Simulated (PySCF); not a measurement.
Diamond: PBE at its full settings and at cheaper ones, in a cell of 2 atoms.

```csv
level and setting,equilibrium lattice constant a (Å),bulk modulus B0 (GPa),band gap (eV)
PBE (PySCF),3.572,435,4.15
PBE/6-31G* (PySCF),3.586,426,4.72
PBE/GTH-DZVP (PySCF),3.586,423,4.82
PBE/GTH-SZV (PySCF),3.649,394,6.41
PBE/STO-3G (PySCF),3.632,438,6.20
```

Largest shifts from the full settings: lattice constant a +2.16 % (PBE/GTH-SZV), against a difference of +0.53 % of the full result from the reference 3.553 Å (measured, static lattice: zero-point anharmonic expansion removed, our sources range from 3.543 to 3.555; as tabulated in Mejia-Rodriguez and Trickey (2018), arXiv:1807.09216); bulk modulus -9.4 % (PBE/GTH-SZV), against a difference of -4.4 % of the full result from the reference 455 GPa (measured, 0 K value with the zero-point phonon effect removed; as tabulated in Mejia-Rodriguez and Trickey (2018), arXiv:1807.09216); band gap +2.26 eV (PBE/GTH-SZV), against a difference of -1.33 eV of the full result from the reference 5.48 eV (measured, low temperature, zero-point motion not removed; as tabulated in arXiv:1206.3780).

The full settings aren't shown to be converged themselves.

Density-functional gaps are differences of (generalised) Kohn–Sham levels. Diamond's conduction band minimum lies between Γ and X. Only the gap at the full settings is corrected for this, by -0.64 eV from a band path. The cheaper settings' gaps are read from a 4×4×4 mesh without that correction, so their shifts in gap aren't due to the basis alone, and those of 6-31G* and GTH-DZVP come mostly from the missing correction.

Cells: PBE at the level's own relaxed cell for 2 of them, at the measured cell for 1 of them; PBE/6-31G* at the level's own relaxed cell for 2 of them, at the measured cell for 1 of them; PBE/GTH-DZVP at the level's own equilibrium cell for 2 of them, at the measured cell for 1 of them; PBE/GTH-SZV at the level's own relaxed cell for 2 of them, at the measured cell for 1 of them; PBE/STO-3G at the level's own relaxed cell for 2 of them, at the measured cell for 1 of them.

Run with cheap settings on purpose, which may leave them unconverged: PBE/6-31G*, PBE/GTH-DZVP, PBE/GTH-SZV, PBE/STO-3G.
